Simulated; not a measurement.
## Rutile GeO₂, band gap

Reference value: 4.68 eV (measured, temperature not stated, no zero-point or thermal correction, direct (forbidden), UV absorption; as tabulated in Mengle et al. (2019), arXiv:1905.10301).

What do LDA+SOC, PBE+SOC, PBE-D3(BJ), r²SCAN0 give, and how far is each from the reference?


| level (code) | value (eV) | cell (Å³/atom) | difference (eV) |
|---|---|---|---|
| LDA+SOC | 1.81 (direct) | 9.23 | -2.87 |
| PBE+SOC | 1.91 (direct) | 9.23 | -2.77 |
| PBE-D3(BJ) | 1.41 | 9.58 | -3.27 |
| r²SCAN0 | 5.11 (direct) | 9.23 | +0.43 |

Of the ranked levels r²SCAN0 (+0.43 eV) comes nearest. Among them PBE-D3(BJ) (-3.27 eV) misses by most. Of the ranked levels only r²SCAN0 lands within 1 eV.

Semilocal Kohn–Sham gaps run low as a rule, and all computed gaps are for a static lattice, while measured ones hold electron–phonon shifts unless said otherwise. Spin–orbit coupling is included only where a level's name says +SOC; with heavier elements it mostly lowers gaps and can invert bands.  PBE-D3(BJ): the gap is read on the k mesh or supercell of the run alone and can be too large. Values are at the measured cell (atoms relaxed with PBEsol); PBE-D3(BJ) at the level's own relaxed cell. Cutoffs and k meshes differ between the levels. The program's density-functional and Hartree–Fock values are scalar-relativistic unless marked +SOC, with PAW data made under PBE.

Differences are worked out from the printed values.

The program is a code for electronic structure.
